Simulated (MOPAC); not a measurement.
MOPAC input (AM1):

```
AM1 FORCE THERMO(298,298) PRECISE LET GEO-OK AUX(PRECISION=9) THREADS=1
H2Si

Si    0.00375413 1    0.00063884 1    0.09541444 1
H    -0.03028595 1    1.11903520 1   -0.83831627 1
H    -0.03508210 1   -1.13015870 1   -0.82306863 1
```

Output:

```
 *******************************************************************************
 **                                                                           **
 **                              MOPAC v23.2.5                                **
 **                                                                           **
 *******************************************************************************
 ** MOPAC's Digital Object Identifier: https://doi.org/10.5281/zenodo.6511958 **
 **                                                                           **
 ** Please cite the open-source release paper for use of this MOPAC version:  **
 ** J. E. Moussa and J. J. P. Stewart (2026)                                  **
 ** MOPAC: An open-source semiempirical molecular orbital program             **
 ** J. Open Source Softw., 11(119), 8025, https://doi.org/10.21105/joss.08025 **
 *******************************************************************************

                              AM1 CALCULATION RESULTS

 *******************************************************************************
 *  AM1        - The AM1 Hamiltonian to be used
 *  GEO-OK     - OVERRIDE INTERATOMIC DISTANCE AND OTHER SAFETY CHECKS
 *  LET        - OVERRIDE SOME SAFETY CHECKS
 *  PRECISE    - TIGHTER CRITERIA TO BE USED
 *  FORCE      - FORCE CALCULATION SPECIFIED
 *  AUX        - OUTPUT AUXILIARY INFORMATION
 *  THERMO     - THERMODYNAMIC QUANTITIES TO BE CALCULATED
 *******************************************************************************
AM1 FORCE THERMO(298,298) PRECISE LET GEO-OK AUX(PRECISION=9) THREADS=1
 H2Si

   ATOM   CHEMICAL          X               Y               Z
  NUMBER   SYMBOL      (ANGSTROMS)     (ANGSTROMS)     (ANGSTROMS)

     1      Si          0.00375413  *   0.00063884  *   0.09541444  *
     2       H         -0.03028595  *   1.11903520  *  -0.83831627  *
     3       H         -0.03508210  *  -1.13015870  *  -0.82306863  *

          CARTESIAN COORDINATES

    NO.       ATOM           X           Y           Z

     1        Si          0.0038      0.0006      0.0954
     2         H         -0.0303      1.1190     -0.8383
     3         H         -0.0351     -1.1302     -0.8231

  H: (AM1): M.J.S. DEWAR ET AL, J. AM. CHEM. SOC. 107 3902-3909 (1985)
 Si: (AM1): M.J.S.DEWAR, C. JIE, ORGANOMETALLICS, 6, 1486-1490 (1987).

           Empirical Formula: H2 Si  =     3 atoms

      MOLECULAR POINT GROUP   :   C2v

      RHF CALCULATION, NO. OF DOUBLY OCCUPIED LEVELS = 3

          HEAT OF FORMATION =      67.827369 KCALS/MOLE

          CARTESIAN COORDINATE DERIVATIVES

   NUMBER  ATOM         X            Y            Z

     1      Si     -0.011401    -0.013884     0.000000
     2       H      0.020689    -0.005427     0.000000
     3       H     -0.009288     0.019311     0.000000

 DIPOLE           X         Y         Z       TOTAL
 POINT-CHG.    -1.657    -2.011     0.000     2.606
 HYBRID         2.342     2.842    -0.000     3.683
 SUM            0.685     0.831     0.000     1.077

          GRADIENT NORM =   0.03521

          MOLECULAR WEIGHT =   30.10

          ROTATIONAL CONSTANTS IN CM(-1)

          A =   10.43370807   B =    6.61200723   C =    4.04721961

           PRINCIPAL MOMENTS OF INERTIA IN UNITS OF 10**(-40)*GRAM-CM**2

          A =        2.6829   B =        4.2336   C =        6.9165

          ORIENTATION OF MOLECULE IN FORCE CALCULATION

    NO.       ATOM         X         Y         Z

     1         Si      -0.0395   -0.0479    0.0000
     2          H       1.4179   -0.0479    0.0000
     3          H      -0.3179    1.3826   -0.0000

    FIRST DERIVATIVES WILL BE USED IN THE CALCULATION OF SECOND DERIVATIVES

    FOR POINT-GROUP C2v  THERE ARE   4 UNIQUE SYMMETRY FUNCTIONS.


(To convert to Hartree/Bohr^2, multiply by (10^(-21) x N x a0^2)/(4.184 x 627.51) =  0.0642)

           FORCE MATRIX IN MILLIDYNES/ANGSTROM

                 Si  1       H  2       H  3
 ------------------------------------------
    Si    1   4.260084
     H    2   2.812269   2.876408
     H    3   2.811971   0.228096   2.876408

          HEAT OF FORMATION =      67.827369 KCALS/MOLE

          ZERO POINT ENERGY       7.602 KCAL/MOL

           NORMAL COORDINATE ANALYSIS (Total motion = 1 Angstrom)

   Root No.       1         2         3

                 1 A1      1 B2      2 A1

                 845.7    2221.8    2250.1

           1   -0.0172   -0.0208   -0.0135
           2   -0.0209    0.0171   -0.0164
           3    0.0000   -0.0000    0.0000
           4    0.0030    0.4865    0.4890
           5    0.4864   -0.0000   -0.0195
           6   -0.0000   -0.0000    0.0000
           7    0.4769    0.0929   -0.1126
           8    0.0959   -0.4776    0.4763
           9   -0.0000    0.0000   -0.0000

           MASS-WEIGHTED COORDINATE ANALYSIS (NORMAL COORDINATES)

   Root No.       1         2         3

                 1 A1      1 B2      2 A1

                 845.7    2221.8    2250.1

           1   -0.1294   -0.1562   -0.1017
           2   -0.1570    0.1288   -0.1234
           3    0.0000   -0.0000    0.0000
           4    0.0043    0.6925    0.6975
           5    0.6923   -0.0000   -0.0278
           6   -0.0000   -0.0000    0.0000
           7    0.6787    0.1323   -0.1606
           8    0.1365   -0.6797    0.6793
           9   -0.0000    0.0000   -0.0000

          DESCRIPTION OF VIBRATIONS

 VIBRATION          1    1A1         ATOM PAIR     ENERGY CONTRIBUTION    RADIAL
 FREQUENCY           845.71         Si1 -- H 2         +50.0% ( 52.3%)      2.4%
 TRANSITION DIPOLE   1.2436         Si1 -- H 3         +50.0% ( 52.3%)      2.4%
 TRAVEL (Ang.)       0.3949
 REDUCED MASS        0.5112
 EFFECTIVE MASS      1.5348
 FORCE CONSTANT      0.2154

 VIBRATION          2    1B2         ATOM PAIR     ENERGY CONTRIBUTION    RADIAL
 FREQUENCY          2221.82         Si1 -- H 2         +50.0% ( 71.4%)     97.7%
 TRANSITION DIPOLE   1.0999         Si1 -- H 3         +50.0% ( 71.4%)     97.7%
 TRAVEL (Ang.)       0.2438
 REDUCED MASS        0.5107
 EFFECTIVE MASS      1.3925
 FORCE CONSTANT      1.4853

 VIBRATION          3    2A1         ATOM PAIR     ENERGY CONTRIBUTION    RADIAL
 FREQUENCY          2250.11         Si1 -- H 3         +50.0% ( 70.0%)     98.6%
 TRANSITION DIPOLE   0.5001         Si1 -- H 2         +50.0% ( 70.0%)     98.6%
 TRAVEL (Ang.)       0.2456
 REDUCED MASS        0.4969
 EFFECTIVE MASS      1.2433
 FORCE CONSTANT      1.4822

      SYMMETRY NUMBER FOR POINT-GROUP C2v =  2

          SYSTEM IS A GROUND STATE

 H2Si

          MOLECULE IS NOT LINEAR

          THERE ARE  3 GENUINE VIBRATIONS IN THIS SYSTEM
          THIS THERMODYNAMICS CALCULATION IS LIMITED TO
          MOLECULES WHICH HAVE NO INTERNAL ROTATIONS

                    CALCULATED THERMODYNAMIC PROPERTIES
                                          *
   TEMP. (K)   PARTITION FUNCTION   H.O.F.    ENTHALPY  HEAT CAPACITY ENTROPY
                                   KCAL/MOL   CAL/MOLE    CAL/K/MOL  CAL/K/MOL

 298.00  VIB.     0.1017D+01                    41.7141     0.5872     0.1738
         ROT.     0.1581D+03                   888.2803     2.9808    13.0424
         INT.     0.1608D+03                   929.9944     3.5680    13.2162
         TRA.     0.1597D+27                  1480.4672     4.9680    36.1370
         TOT.                       67.827    2410.4615     8.5360    49.3532

   *: NOTE: HEATS OF FORMATION ARE RELATIVE TO THE
            ELEMENTS IN THEIR STANDARD STATE AT 298K
              (=  Standard Enthalpy of Formation).

            Hvib:  Zero-point energy is not included.
                   frequencies of less than zero cm-1 are not included.
            Hrot = (3/2)RT
            Htra = (3/2)RT + pV = (5/2)RT

            Heat capacity is Cp, not Cv

          For more information, see: HTTP://OpenMOPAC.net/Manual/thermochemistry.html

           FORCE CONSTANT IN CARTESIAN COORDINATES (Millidynes/A)

    ATOM   CHEMICAL       X               Y               Z
   NUMBER   SYMBOL  FORCE CONSTANT  FORCE CONSTANT  FORCE CONSTANT

      1      Si        3.059167        2.922274       -0.000661
      2       H        2.868170        0.206135       -0.001017
      3       H        0.324760        2.749545       -0.001017

 **********************
 *                    *
 * JOB ENDED NORMALLY *
 *                    *
 **********************

 == MOPAC DONE ==
```
